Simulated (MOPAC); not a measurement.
**RM1 run of CH5N (methylamine)**

What is the adiabatic ionisation energy of CH5N (methylamine) at RM1? 

The results are computed with MOPAC 23.2.5.

2 further runs of the same task are left out: 2 set aside as unsound or not needed.

**What was measured.**

NIST CCCBDB quotes, for the gas: dipole moment 1.31 D.

Active Thermochemical Tables quotes, for the gas at 298.15 K: heat of formation -5 kcal/mol.

How close the calculation comes is told below.

### Step 1. The molecule

The species is CH5N (7 atoms), meant as a singlet with charge 0. As SMILES, `CN`. All atoms were displaced at random from a relaxed shape. The run starts from this shape.

Bond lengths: C1–N2 1.454 Å, C1–H3 1.108 Å, C1–H4 1.102 Å, C1–H5 1.081 Å, N2–H6 0.999 Å, N2–H7 0.998 Å. Angles: C1–N2–H6 110.3°, C1–N2–H7 110.7°, N2–C1–H3 114.9°, N2–C1–H4 109.0°, N2–C1–H5 110.1°, H6–N2–H7 108.0°, H3–C1–H4 107.2°, H3–C1–H5 107.1°, H4–C1–H5 108.4°.

### Step 2. A geometry optimisation at RM1

Contents of calc.mop:

```
RM1 CYCLES=300 BONDS MULLIK GNORM=0.02 DISP AUX(PRECISION=9) THREADS=1


C     -0.474314 1    -0.131306 1    -0.282536 1
N      0.805910 1     0.388181 1     0.171462 1
H     -0.982950 1    -0.807816 1     0.432701 1
H     -0.321750 1    -0.698607 1    -1.215391 1
H     -1.153698 1     0.683745 1    -0.487239 1
H      1.438882 1    -0.362558 1     0.355180 1
H      0.695365 1     0.910877 1     1.014328 1
```

The run is started by

```sh
$ mopac calc.mop
```

calc.out:

```text
MOPAC v23.2.5
RM1 CALCULATION RESULTS
[...]
 *  GNORM      - EXIT WHEN GRADIENT NORM DROPS BELOW 0.020
[...]
           Empirical Formula: C H5 N  =     7 atoms
      MOLECULAR POINT GROUP   :   Cs
[...]
 CYCLE:     1 TIME:   0.004 TIME LEFT:  2.00D  GRAD.:    38.907 HEAT: -3.282981
[...]
 CYCLE:    29 TIME:   0.000 TIME LEFT:  2.00D  GRAD.:     0.018 HEAT: -4.230059
[...]
     SCF FIELD WAS ACHIEVED
[...]
                              SUM =         -4.23006 KCAL/MOL = FINAL HEAT OF FORMATION
          TOTAL ENERGY            =       -406.54922 EV
          ELECTRONIC ENERGY       =      -1002.34620 EV
          CORE-CORE REPULSION     =        595.79698 EV
          COSMO AREA              =         70.85 SQUARE ANGSTROMS
          COSMO VOLUME            =         51.70 CUBIC ANGSTROMS
          GRADIENT NORM           =          0.01815          =       0.00686 PER ATOM
          IONIZATION POTENTIAL    =          9.338137 EV
          HOMO LUMO ENERGIES (EV) =         -9.338  3.296
          NO. OF FILLED LEVELS    =          7
          MOLECULAR WEIGHT        =         31.0572         POINT GROUP:  Cs
[...]
                             CARTESIAN COORDINATES
   1    C       -0.475591277    -0.138294914    -0.280958573
   2    N        0.804345698     0.379573562     0.184406487
   3    H       -1.014665153    -0.817775098     0.410677443
   4    H       -0.341310557    -0.698291371    -1.224191498
   5    H       -1.168346201     0.694236629    -0.500709951
   6    H        1.491016443    -0.349824094     0.343651529
   7    H        0.719395227     0.953508520     1.016450879
           Empirical Formula: C H5 N  =     7 atoms
      MOLECULAR POINT GROUP   :   Cs
[...]
              NET ATOMIC CHARGES AND DIPOLE CONTRIBUTIONS
  ATOM NO.   TYPE          CHARGE      No. of ELECS.   s-Pop       p-Pop
    1          C          -0.034059        4.0341     1.14066     2.89340
    2          N          -0.444663        5.4447     1.58287     3.86179
    3          H           0.014458        0.9855     0.98554
    4          H           0.063446        0.9366     0.93655
    5          H           0.063436        0.9366     0.93656
    6          H           0.168688        0.8313     0.83131
    7          H           0.168693        0.8313     0.83131
 DIPOLE           X         Y         Z       TOTAL
 POINT-CHG.    -0.380    -0.357     0.257     0.581
 HYBRID        -0.159    -0.512     0.811     0.972
 SUM           -0.538    -0.869     1.068     1.478
[...]
 * JOB ENDED NORMALLY *
[...]
```

It took 0.06 s on 1 thread of Arm Neoverse N1, shared host.

Steps, from the record of the run:

```
step  energy from the first frame kept (eV)  largest force (eV/Å)
   0                                 0.0000                0.8936
   2                                -0.0152                1.0022
   4                                -0.0253                0.6344
   6                                -0.0350                0.2969
   8                                -0.0392                0.1663
  10                                -0.0406                0.0499
  12                                -0.0410                0.0167
  14                                -0.0410                0.0058
  16                                -0.0411                0.0027
  18                                -0.0411                0.0063
  20                                -0.0411                0.0042
  22                                -0.0411                0.0020
  24                                -0.0411                0.0013
  26                                -0.0411                0.0007
  28                                -0.0411                0.0005
```

After the run. Bond lengths: C1–N2 1.457 Å, C1–H3 1.109 Å, C1–H4 1.105 Å, C1–H5 1.105 Å, N2–H6 1.014 Å, N2–H7 1.014 Å. Angles: C1–N2–H6 112.9°, C1–N2–H7 112.9°, N2–C1–H3 116.5°, N2–C1–H4 110.2°, N2–C1–H5 110.3°, H6–N2–H7 109.6°, H3–C1–H4 106.3°, H3–C1–H5 106.3°, H4–C1–H5 106.7°.

### Step 3. The doublet cation: a structure relaxation at RM1

Contents of run.mop:

```
RM1 DISP GNORM=0.05 CHARGE=1 CYCLES=300 DOUBLET AUX(PRECISION=9) THREADS=1
RM1 optimise

C     -0.475591 +1    -0.138295 +1    -0.280959 +1
N      0.804346 +1     0.379574 +1     0.184406 +1
H     -1.014665 +1    -0.817775 +1     0.410677 +1
H     -0.341311 +1    -0.698291 +1    -1.224191 +1
H     -1.168346 +1     0.694237 +1    -0.500710 +1
H      1.491016 +1    -0.349824 +1     0.343652 +1
H      0.719395 +1     0.953509 +1     1.016451 +1
```

The run is started by

```sh
$ mopac run.mop
```

run.out:

```text
MOPAC v23.2.5
RM1 CALCULATION RESULTS
[...]
 *  GNORM      - EXIT WHEN GRADIENT NORM DROPS BELOW 0.050
[...]
           Empirical Formula: C H5 N  =     7 atoms
      MOLECULAR POINT GROUP   :   Cs
[...]
 CYCLE:     1 TIME:   0.000 TIME LEFT:  2.00D  GRAD.:   104.466 HEAT:  198.0390
[...]
 CYCLE:    22 TIME:   0.000 TIME LEFT:  2.00D  GRAD.:     0.040 HEAT:  186.8930
[...]
     SCF FIELD WAS ACHIEVED
[...]
                              SUM =        186.89299 KCAL/MOL = FINAL HEAT OF FORMATION
          TOTAL ENERGY            =       -398.26134 EV
          ELECTRONIC ENERGY       =       -994.92074 EV
          CORE-CORE REPULSION     =        596.65940 EV
          COSMO AREA              =         70.77 SQUARE ANGSTROMS
          COSMO VOLUME            =         51.53 CUBIC ANGSTROMS
          GRADIENT NORM           =          0.03995          =       0.01510 PER ATOM
          IONIZATION POTENTIAL    =         18.398840 EV
          ALPHA SOMO LUMO (EV)    =        -18.399 -5.524
          BETA  SOMO LUMO (EV)    =        -19.234 -7.523
          NO. OF ALPHA ELECTRONS  =          7
          NO. OF BETA  ELECTRONS  =          6
          MOLECULAR WEIGHT        =         31.0572         POINT GROUP:  Cs
[...]
                             CARTESIAN COORDINATES
   1    C       -0.468714588    -0.120573758    -0.306840251
   2    N        0.742726352     0.283068771     0.300541561
   3    H       -1.013652443    -0.811601741     0.398780403
   4    H       -0.327943573    -0.706832817    -1.244088971
   5    H       -1.174804106     0.718746045    -0.503499550
   6    H        1.609545513    -0.246822938     0.173377766
   7    H        0.798914890     1.126949955     0.877716791
           Empirical Formula: C H5 N  =     7 atoms
      MOLECULAR POINT GROUP   :   Cs
[...]
              NET ATOMIC CHARGES AND DIPOLE CONTRIBUTIONS
  ATOM NO.   TYPE          CHARGE      No. of ELECS.   s-Pop       p-Pop
    1          C          -0.166320        4.1663     1.16497     3.00135
    2          N          -0.005666        5.0057     1.49827     3.50739
    3          H           0.211244        0.7888     0.78876
    4          H           0.182364        0.8176     0.81764
    5          H           0.182017        0.8180     0.81798
    6          H           0.298156        0.7018     0.70184
    7          H           0.298205        0.7018     0.70180
 DIPOLE           X         Y         Z       TOTAL
 POINT-CHG.     0.739     0.133     0.582     0.951
 HYBRID         0.341     0.101     0.195     0.406
 SUM            1.081     0.234     0.777     1.352
[...]
                    (S**2)  =    0.770404
[...]
 * JOB ENDED NORMALLY *
[...]
```

Wall time 0.06 s (1 thread of Arm Neoverse N1, shared host).

The path in brief:

```
step  energy from the first frame kept (eV)  largest force (eV/Å)
   0                                 0.0000                3.5970
   1                                -0.2447                2.2880
   2                                -0.3675                2.3524
   3                                -0.4136                1.4109
   4                                -0.4497                0.8664
   5                                -0.4502                1.3526
   6                                -0.4727                0.4939
   7                                -0.4772                0.2755
   8                                -0.4795                0.1261
   9                                -0.4812                0.1008
  10                                -0.4822                0.1206
  11                                -0.4830                0.0646
  12                                -0.4832                0.0262
  13                                -0.4833                0.0186
  14                                -0.4833                0.0114
  15                                -0.4833                0.0083
  16                                -0.4833                0.0054
  17                                -0.4833                0.0047
  18                                -0.4833                0.0027
  19                                -0.4833                0.0018
  20                                -0.4833                0.0018
  21                                -0.4833                0.0012
```

After the run. Bond lengths: C1–N2 1.414 Å, C1–H3 1.128 Å, C1–H4 1.114 Å, C1–H5 1.114 Å, N2–H6 1.024 Å, N2–H7 1.024 Å. Angles: C1–N2–H6 121.6°, C1–N2–H7 121.6°, N2–C1–H3 108.7°, N2–C1–H4 113.8°, N2–C1–H5 113.8°, H6–N2–H7 116.7°, H3–C1–H4 105.4°, H3–C1–H5 105.4°, H4–C1–H5 109.1°.

### Step 4. Results

Level: RM1.

| quantity | value |
| --- | --- |
| run 1, RM1: total energy at the end | -14.94041 Eh |
| run 1, RM1: dipole moment | 1.48 D |
| run 1, RM1: HOMO energy | -9.34 eV |
| run 1, RM1: LUMO energy | 3.30 eV |
| run 1, RM1: HOMO–LUMO gap | 12.63 eV |
| run 1, RM1: heat of formation | -4.2 kcal/mol |
| doublet cation: total energy at the end | -14.63583 Eh |
| doublet cation: HOMO energy (over α and β) | -18.40 eV |
| doublet cation: LUMO energy (over α and β) | -7.52 eV |
| doublet cation: heat of formation | 186.9 kcal/mol |
| doublet cation: ⟨S²⟩ | 0.770 |
| adiabatic ionisation energy (to the doublet cation, no zero-point term) | 8.288 eV |

**Reading.** The adiabatic ionisation energy (to the doublet cation, no zero-point term) is 8.29 eV (191 kcal/mol). The optimisation (run 1, RM1) took 28 steps and changed the energy by -0.041 eV. Experiment gives 1.31 D for the dipole moment (NIST CCCBDB), so the computed value is 0.17 D (13 %) too high. The measured heat of formation at 298 K is -5.0 kcal/mol (Active Thermochemical Tables); the method is off by +0.8 kcal/mol. The optimisation (doublet cation) took 21 steps and changed the energy by -0.483 eV.
